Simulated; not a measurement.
# B₂HF (triplet): one geometry, many settings, part 2 of 2

Gaussian basis; the settings change from run to run.

### Step 7. MRCISD+Q(relaxed)(6,5)/6-31G

File in.yaml:

```yaml
crystal:
  periodic: [false, false, false]
  atoms:
    - {symbol: B, position_ang: [0.000000, 0.000000, 0.785790]}
    - {symbol: B, position_ang: [0.000000, 0.000000, -0.729869]}
    - {symbol: F, position_ang: [0.000000, 0.000000, -2.014787]}
    - {symbol: H, position_ang: [0.000000, 0.000000, 1.958867]}
basis:
  gaussian: {orbitals: 6-31G}
magnetization: {spin_polarized: false, initial_magnetization: 2}
correlation: {method: fic_mrcisd_q_relaxed, electrons: outside_noble_gas, active_space: {window: {electrons: 6, orbitals: 5}, states: [{multiplicity: 3, weights: [1, 1, 0.5, 0.5]}]}}
```

The run is started by

```console
$ dft run in.yaml --threads 1 --pin off --events-out ev --progress --plain --max-ram 2393MiB
```

The log of the run:

```text
Functional definition: HF
  name "HF"
  cite "Fock, Z. Phys. 61, 126 (1930) doi:10.1007/BF01340294"
  parent pbe
  exchange = exact_x
  correlation = 0
588 factors; integrals over basis functions are off by at most 7.5e-8 eV
mean field evaluation 1: about -4061.0291 eV, gradient 2.0e1 eV
mean field evaluation 2: about -4061.0374 eV, gradient 2.0e1 eV
mean field evaluation 4: about -4062.1710 eV, gradient 2.5e0 eV
mean field evaluation 8: about -4062.1917 eV, gradient 1.6e-1 eV
mean field -4062.19184556 eV, -149.2827968718 hartree, gradient 1.5e-6 eV, S^2 2.000000; 0 other end points of the search recorded, 0 dependent functions left out
reference -4062.19184556 eV, -149.2827968718 hartree; 11, 9 occupied and 18, 20 virtual orbitals, 588 factors
state -4062.20780214 eV, -149.2833832652 hartree
state -4057.35558664 eV, -149.1050676345 hartree
state -4055.73299561 eV, -149.0454385139 hartree
state -4055.60540040 eV, -149.0407494767 hartree
contracted CI cycle   1: correlation -0.00000000 eV, -0.0000000000 hartree, residual 2.34e1 eV
contracted CI cycle   2: correlation -5.25329198 eV, -0.1930549194 hartree, residual 4.18e0 eV
contracted CI cycle   3: correlation -5.52594537 eV, -0.2030747466 hartree, residual 1.50e0 eV
contracted CI cycle   4: correlation -5.55760959 eV, -0.2042383853 hartree, residual 3.55e-1 eV
contracted CI cycle   5: correlation -5.55989569 eV, -0.2043223980 hartree, residual 9.45e-2 eV
contracted CI cycle   6: correlation -5.56003309 eV, -0.2043274472 hartree, residual 2.80e-2 eV
contracted CI cycle   7: correlation -5.56004643 eV, -0.2043279374 hartree, residual 8.14e-3 eV
contracted CI cycle   8: correlation -5.56004750 eV, -0.2043279769 hartree, residual 2.70e-3 eV
contracted CI cycle   9: correlation -5.56004763 eV, -0.2043279817 hartree, residual 8.62e-4 eV
state -4062.20780214 eV, -149.2833832652 hartree; corrected -4068.21823751 eV, -149.5042626910 hartree
contracted CI cycle   1: correlation 0.00000000 eV, 0.0000000000 hartree, residual 2.29e1 eV
contracted CI cycle   2: correlation -4.94266056 eV, -0.1816394254 hartree, residual 4.24e0 eV
contracted CI cycle   3: correlation -5.22246867 eV, -0.1919221838 hartree, residual 1.45e0 eV
contracted CI cycle   4: correlation -5.25056328 eV, -0.1929546417 hartree, residual 3.68e-1 eV
contracted CI cycle   5: correlation -5.25316755 eV, -0.1930503466 hartree, residual 1.10e-1 eV
contracted CI cycle   6: correlation -5.25335353 eV, -0.1930571815 hartree, residual 3.49e-2 eV
contracted CI cycle   7: correlation -5.25337552 eV, -0.1930579895 hartree, residual 1.03e-2 eV
contracted CI cycle   8: correlation -5.25337735 eV, -0.1930580567 hartree, residual 3.46e-3 eV
contracted CI cycle   9: correlation -5.25337757 eV, -0.1930580648 hartree, residual 1.25e-3 eV
state -4057.35558664 eV, -149.1050676345 hartree; corrected -4063.02862759 eV, -149.3135480443 hartree
contracted CI cycle   1: correlation 0.00000000 eV, 0.0000000000 hartree, residual 2.34e1 eV
contracted CI cycle   2: correlation -5.63729347 eV, -0.2071667138 hartree, residual 4.06e0 eV
contracted CI cycle   3: correlation -5.51329675 eV, -0.2026099184 hartree, residual 5.31e0 eV
contracted CI cycle   4: correlation -5.51380206 eV, -0.2026284882 hartree, residual 5.25e0 eV
contracted CI cycle   5: correlation -5.51376160 eV, -0.2026270015 hartree, residual 5.22e0 eV
contracted CI cycle   6: correlation -5.51494917 eV, -0.2026706439 hartree, residual 5.12e0 eV
contracted CI cycle   7: correlation -5.51483070 eV, -0.2026662902 hartree, residual 5.07e0 eV
contracted CI cycle   8: correlation -5.51888538 eV, -0.2028152970 hartree, residual 4.90e0 eV
contracted CI cycle   9: correlation -5.51827879 eV, -0.2027930052 hartree, residual 4.83e0 eV
contracted CI cycle  10: correlation -5.54928137 eV, -0.2039323289 hartree, residual 4.45e0 eV
contracted CI cycle  11: correlation -5.53556451 eV, -0.2034282438 hartree, residual 4.66e0 eV
contracted CI cycle  12: correlation -5.76654980 eV, -0.2119167966 hartree, residual 3.50e0 eV
contracted CI cycle  13: correlation -6.02412549 eV, -0.2213825286 hartree, residual 2.45e0 eV
contracted CI cycle  14: correlation -5.89010242 eV, -0.2164572715 hartree, residual 1.75e0 eV
contracted CI cycle  15: correlation -5.92888812 eV, -0.2178826196 hartree, residual 8.43e-1 eV
contracted CI cycle  16: correlation -5.95979641 eV, -0.2190184783 hartree, residual 2.17e0 eV
contracted CI cycle  17: correlation -5.93539799 eV, -0.2181218530 hartree, residual 5.99e-1 eV
contracted CI cycle  18: correlation -5.93959142 eV, -0.2182759588 hartree, residual 3.82e-1 eV
contracted CI cycle  19: correlation -5.97488372 eV, -0.2195729266 hartree, residual 5.45e0 eV
contracted CI cycle  20: correlation -5.94037791 eV, -0.2183048616 hartree, residual 1.64e-1 eV
contracted CI cycle  21: correlation -5.94075520 eV, -0.2183187266 hartree, residual 1.56e-1 eV
contracted CI cycle  22: correlation -5.94045145 eV, -0.2183075644 hartree, residual 1.62e-1 eV
contracted CI cycle  23: correlation -5.94070993 eV, -0.2183170630 hartree, residual 1.07e-1 eV
contracted CI cycle  24: correlation -5.93977762 eV, -0.2182828014 hartree, residual 8.20e-1 eV
contracted CI cycle  25: correlation -5.94075423 eV, -0.2183186912 hartree, residual 9.84e-2 eV
contracted CI cycle  26: correlation -5.94088789 eV, -0.2183236032 hartree, residual 1.32e-1 eV
contracted CI cycle  27: correlation -5.94078425 eV, -0.2183197943 hartree, residual 9.69e-2 eV
contracted CI cycle  28: correlation -5.94085051 eV, -0.2183222294 hartree, residual 7.37e-2 eV
contracted CI cycle  29: correlation -5.94075323 eV, -0.2183186545 hartree, residual 1.70e-1 eV
contracted CI cycle  30: correlation -5.94085889 eV, -0.2183225372 hartree, residual 5.28e-2 eV
contracted CI cycle  31: correlation -5.94090498 eV, -0.2183242310 hartree, residual 7.43e-2 eV
contracted CI cycle  32: correlation -5.94086712 eV, -0.2183228398 hartree, residual 4.04e-2 eV
contracted CI cycle  33: correlation -5.94088381 eV, -0.2183234532 hartree, residual 2.90e-2 eV
contracted CI cycle  34: correlation -5.94086673 eV, -0.2183228253 hartree, residual 5.48e-2 eV
contracted CI cycle  35: correlation -5.94088501 eV, -0.2183234971 hartree, residual 2.33e-2 eV
contracted CI cycle  36: correlation -5.94090688 eV, -0.2183243009 hartree, residual 8.32e-2 eV
contracted CI cycle  37: correlation -5.94088734 eV, -0.2183235830 hartree, residual 2.23e-2 eV
contracted CI cycle  38: correlation -5.94089216 eV, -0.2183237601 hartree, residual 2.19e-2 eV
contracted CI cycle  39: correlation -5.94088807 eV, -0.2183236095 hartree, residual 2.55e-2 eV
contracted CI cycle  40: correlation -5.94089204 eV, -0.2183237556 hartree, residual 1.52e-2 eV
contracted CI cycle  41: correlation -5.94092372 eV, -0.2183249197 hartree, residual 2.14e-1 eV
contracted CI cycle  42: correlation -5.94089266 eV, -0.2183237785 hartree, residual 1.14e-2 eV
contracted CI cycle  43: correlation -5.94089423 eV, -0.2183238360 hartree, residual 1.04e-2 eV
contracted CI cycle  44: correlation -5.94089298 eV, -0.2183237902 hartree, residual 1.10e-2 eV
contracted CI cycle  45: correlation -5.94089401 eV, -0.2183238279 hartree, residual 6.68e-3 eV
contracted CI cycle  46: correlation -5.94089077 eV, -0.2183237087 hartree, residual 4.75e-2 eV
contracted CI cycle  47: correlation -5.94089417 eV, -0.2183238338 hartree, residual 6.12e-3 eV
contracted CI cycle  48: correlation -5.94089469 eV, -0.2183238530 hartree, residual 8.56e-3 eV
contracted CI cycle  49: correlation -5.94089428 eV, -0.2183238379 hartree, residual 6.09e-3 eV
contracted CI cycle  50: correlation -5.94089454 eV, -0.2183238474 hartree, residual 4.65e-3 eV
contracted CI cycle  51: correlation -5.94089416 eV, -0.2183238337 hartree, residual 1.03e-2 eV
contracted CI cycle  52: correlation -5.94089457 eV, -0.2183238487 hartree, residual 3.35e-3 eV
contracted CI cycle  53: correlation -5.94089476 eV, -0.2183238557 hartree, residual 4.79e-3 eV
contracted CI cycle  54: correlation -5.94089461 eV, -0.2183238500 hartree, residual 2.65e-3 eV
contracted CI cycle  55: correlation -5.94089467 eV, -0.2183238523 hartree, residual 1.81e-3 eV
contracted CI cycle  56: correlation -5.94089461 eV, -0.2183238500 hartree, residual 3.45e-3 eV
contracted CI cycle  57: correlation -5.94089468 eV, -0.2183238525 hartree, residual 1.45e-3 eV
state -4055.73299561 eV, -149.0454385139 hartree; corrected -4062.47299375 eV, -149.2931288770 hartree
contracted CI cycle   1: correlation 0.00000000 eV, 0.0000000000 hartree, residual 2.31e1 eV
contracted CI cycle   2: correlation -5.41126079 eV, -0.1988601662 hartree, residual 3.99e0 eV
contracted CI cycle   3: correlation -5.68313428 eV, -0.2088513324 hartree, residual 1.47e0 eV
contracted CI cycle   4: correlation -5.71520744 eV, -0.2100299997 hartree, residual 4.16e-1 eV
contracted CI cycle   5: correlation -5.71861478 eV, -0.2101552171 hartree, residual 1.86e-1 eV
contracted CI cycle   6: correlation -5.71931513 eV, -0.2101809544 hartree, residual 6.60e-2 eV
contracted CI cycle   7: correlation -5.71942587 eV, -0.2101850240 hartree, residual 3.32e-2 eV
contracted CI cycle   8: correlation -5.71944799 eV, -0.2101858367 hartree, residual 1.28e-2 eV
contracted CI cycle   9: correlation -5.71945159 eV, -0.2101859692 hartree, residual 5.18e-3 eV
contracted CI cycle  10: correlation -5.71945214 eV, -0.2101859893 hartree, residual 2.05e-3 eV
contracted CI cycle  11: correlation -5.71945224 eV, -0.2101859930 hartree, residual 9.32e-4 eV
contracted CI cycle  12: correlation -5.71945226 eV, -0.2101859937 hartree, residual 3.56e-4 eV
state -4055.60540040 eV, -149.0407494767 hartree; corrected -4061.88869517 eV, -149.2716563003 hartree
Total energy: -4064.47590319 eV, -149.3667344413 hartree
```

Wall time 17 s (1 thread of Intel Xeon at 2.50GHz, shared host).

From the report: 24 determinants; active occupations (of the averaged states) 1.99, 1.83, 0.99, 0.67, 0.51.

### Step 8. CASCI(10,6)/STO-3G

File in.yaml:

```yaml
crystal:
  periodic: [false, false, false]
  atoms:
    - {symbol: B, position_ang: [0.000000, 0.000000, 0.785790]}
    - {symbol: B, position_ang: [0.000000, 0.000000, -0.729869]}
    - {symbol: F, position_ang: [0.000000, 0.000000, -2.014787]}
    - {symbol: H, position_ang: [0.000000, 0.000000, 1.958867]}
basis:
  gaussian: {orbitals: STO-3G}
magnetization: {spin_polarized: false, initial_magnetization: 2}
correlation: {active_space: {window: {electrons: 10, orbitals: 6}, fixed_orbitals: true, states: [{multiplicity: 3, weights: [1, 1, 0.5]}], root: 2}}
output: {forces: true}
```

Same command.

The log of the run:

```text
Functional definition: HF
  name "HF"
  cite "Fock, Z. Phys. 61, 126 (1930) doi:10.1007/BF01340294"
  parent pbe
  exchange = exact_x
  correlation = 0
262 factors; integrals over basis functions are off by at most 4.3e-8 eV
mean field evaluation 1: about -4006.0717 eV, gradient 1.7e1 eV
mean field evaluation 2: about -4006.1012 eV, gradient 1.7e1 eV
mean field evaluation 4: about -4007.2668 eV, gradient 1.5e0 eV
mean field evaluation 8: about -4007.2762 eV, gradient 1.8e-2 eV
mean field -4007.27618324 eV, -147.2646835048 hartree, gradient 1.2e-6 eV, S^2 2.000000; 0 other end points of the search recorded, 0 dependent functions left out
reference -4007.27618324 eV, -147.2646835048 hartree; 11, 9 occupied and 5, 7 virtual orbitals, 262 factors
state -4007.29120343 eV, -147.2652354867 hartree
state -3998.90937443 eV, -146.9572089521 hartree
state -3998.90937431 eV, -146.9572089478 hartree
the calculation of the forces begins
Total energy: -3998.90937431 eV, -146.9572089478 hartree
Atom 0 at     0.000000     0.000000     0.785790 Å, force    -0.000000     0.000000    -5.294564 eV/Å
Atom 1 at     0.000000     0.000000    -0.729869 Å, force     0.000000     0.000000     4.554958 eV/Å
Atom 2 at     0.000000     0.000000    -2.014787 Å, force    -0.000000    -0.000000     0.886096 eV/Å
Atom 3 at     0.000000     0.000000     1.958867 Å, force     0.000000     0.000000    -0.146490 eV/Å
Dipole moment:    -0.000000    -0.000000     0.312045 e Å
```

Run time: 1.3 s. Hardware: 1 thread of Intel Xeon at 2.50GHz, shared host.

From the report: 8 determinants; active occupations (of the averaged states) 2.00, 2.00, 2.00, 1.40, 1.40, 1.20.

### Step 9. CASSCF(6,4)/6-31G

File in.yaml:

```yaml
crystal:
  periodic: [false, false, false]
  atoms:
    - {symbol: B, position_ang: [0.000000, 0.000000, 0.785790]}
    - {symbol: B, position_ang: [0.000000, 0.000000, -0.729869]}
    - {symbol: F, position_ang: [0.000000, 0.000000, -2.014787]}
    - {symbol: H, position_ang: [0.000000, 0.000000, 1.958867]}
basis:
  gaussian: {orbitals: 6-31G}
magnetization: {spin_polarized: false, initial_magnetization: 2}
correlation: {active_space: {window: {electrons: 6, orbitals: 4}, states: [{multiplicity: 3, weights: [1, 1]}]}}
accuracy: high
```

The command is unchanged.

The log of the run:

```text
Functional definition: HF
  name "HF"
  cite "Fock, Z. Phys. 61, 126 (1930) doi:10.1007/BF01340294"
  parent pbe
  exchange = exact_x
  correlation = 0
607 factors; integrals over basis functions are off by at most 3.7e-9 eV
mean field evaluation 1: about -4061.0291 eV, gradient 2.0e1 eV
mean field evaluation 2: about -4061.0374 eV, gradient 2.0e1 eV
mean field evaluation 4: about -4062.1710 eV, gradient 2.5e0 eV
mean field evaluation 8: about -4062.1917 eV, gradient 1.6e-1 eV
mean field evaluation 16: about -4062.1918 eV, gradient 2.6e-8 eV
mean field -4062.19184560 eV, -149.2827968731 hartree, gradient 2.6e-8 eV, S^2 2.000000; 0 other end points of the search recorded, 0 dependent functions left out
reference -4062.19184560 eV, -149.2827968731 hartree; 11, 9 occupied and 18, 20 virtual orbitals, 607 factors
state -4062.16366215 eV, -149.2817611507 hartree
state -4054.88990928 eV, -149.0144556628 hartree
Total energy: -4058.52678571 eV, -149.1481084068 hartree
```

Run time: 3.6 s. Hardware: 1 thread of Intel Xeon at 2.50GHz, shared host.

From the report: 16 determinants; active occupations (of the averaged states) 2.00, 1.50, 1.50, 1.00.

### Step 10. CCSD(T)/cc-pVDZ

Edit in.yaml of step 9 so:

```diff
@@ -8,5 +8,5 @@
 basis:
-  gaussian: {orbitals: 6-31G}
+  gaussian: {orbitals: cc-pVDZ}
 magnetization: {spin_polarized: false, initial_magnetization: 2}
-correlation: {active_space: {window: {electrons: 6, orbitals: 4}, states: [{multiplicity: 3, weights: [1, 1]}]}}
-accuracy: high
+hamiltonian: {xc: {name: PBE0}}
+correlation: {method: ccsd_t, electrons: all}
```

Same command.

The log of the run:

```text
Functional definition: PBE0
  name "PBE0"
  cite "Adamo & Barone, J. Chem. Phys. 110, 6158 (1999) doi:10.1063/1.478522"
  cite "Perdew, Burke & Ernzerhof, Phys. Rev. Lett. 77, 3865 (1996) doi:10.1103/PhysRevLett.77.3865"
  parent pbe
  parameter a = 0.25
  parameter kappa = 0.804
  parameter beta = 0.06672455060314922
  exchange = (1 - a)*pbe_x(kappa = kappa, mu = beta*pi^2/3) + a*exact_x
  correlation = pbe_c(beta = beta)
435 factors; integrals over basis functions are off by at most 1.3e-3 eV
mean field evaluation 1: about -4078.1192 eV, gradient 1.9e1 eV
mean field evaluation 2: about -4078.2531 eV, gradient 1.9e1 eV
mean field evaluation 4: about -4079.1092 eV, gradient 3.3e0 eV
mean field evaluation 8: about -4079.1393 eV, gradient 3.4e-1 eV
mean field evaluation 16: about -4079.1397 eV, gradient 1.4e-5 eV
mean field -4079.13973227 eV, -149.9056202207 hartree, gradient 1.3e-6 eV, S^2 2.000000; 0 other end points of the search recorded, 0 dependent functions left out
mean field evaluation 32: about -4063.8832 eV, gradient 9.4e-5 eV
reference -4063.47319718 eV, -149.3298856754 hartree; 11, 9 occupied and 36, 38 virtual orbitals, 435 factors
second order -9.01249226 eV of doubles, -0.31541450 eV of singles
cycle   1  -9.28118044 eV  change    3.7e-2 eV  update   8.8e-2
cycle   2  -9.53227657 eV  change   -2.5e-1 eV  update   3.3e-2
cycle   3  -9.60109926 eV  change   -6.9e-2 eV  update   1.0e-2
cycle   4  -9.60181850 eV  change   -7.2e-4 eV  update   2.5e-3
cycle   5  -9.60097161 eV  change    8.5e-4 eV  update   1.1e-3
cycle   6  -9.60088807 eV  change    8.4e-5 eV  update   3.8e-4
cycle   7  -9.60081476 eV  change    7.3e-5 eV  update   1.4e-4
cycle   8  -9.60081836 eV  change   -3.6e-6 eV  update   4.6e-5
cycle   9  -9.60083893 eV  change   -2.1e-5 eV  update   1.4e-5
perturbative correction -0.25849026 eV, -0.0094993419 hartree
Total energy: -4073.33252637 eV, -149.6922093402 hartree
```

Wall time 11 s (1 thread of Intel Xeon at 2.50GHz, shared host).

From the report: correlation -9.8593 eV; T1 0.012; largest double amplitude 0.07. The orbitals are Kohn-Sham ones, so correlation energy and T1 don't compare with those on Hartree-Fock orbitals.

### Step 11. All runs side by side

 † marks a result that the program doubts.

| level | correlated | functions | energy (eV) | time |
| --- | --- | --- | --- | --- |
| HF/6-31G* |  | 47 | -4063.6603 | 1.7 s |
| CCSD on ROHF/cc-pVDZ | all | 47 | -4073.1045 | 6.5 s |
| CCSD(T) on ROHF/6-31G* (beside a point charge) | valence | 47 | -4072.3016 | 21 s |
| NEVPT4(SD)(6,4)/STO-3G (excited root 2 of an average) † | outside noble gas | 16 | -4003.1245 | 4.1 s |
| BCCD on UHF/def2-SVP | valence | 47 | -4069.4348 | 4.6 s |
| MRCISD+Q(relaxed)(6,5)/6-31G (mean of several states) | outside noble gas | 29 | -4064.4759 | 17 s |
| CASCI(10,6)/STO-3G (excited root 2 of an average) |  | 16 | -3998.9094 | 1.3 s |
| CASSCF(6,4)/6-31G (mean of several states) |  | 29 | -4058.5268 | 3.6 s |
| CCSD(T)/cc-pVDZ (on PBE0 orbitals) | all | 47 | -4073.3325 | 11 s |

### Step 12. Summary of results

What follows sums up all 2 parts.

| quantity | value |
| --- | --- |
| runs | 9 |
| quickest | CASCI(10,6)/STO-3G (excited root 2 of an average), 1.3 s |
| slowest | CCSD(T) on ROHF/6-31G* (beside a point charge), 21 s |

Total energies in different bases, with other cores or another treatment of relativity can't be set against each other. CCSD(T) on ROHF/6-31G* (beside a point charge) took 16 times as long as CASCI(10,6)/STO-3G (excited root 2 of an average); the jobs differ in more than the method.
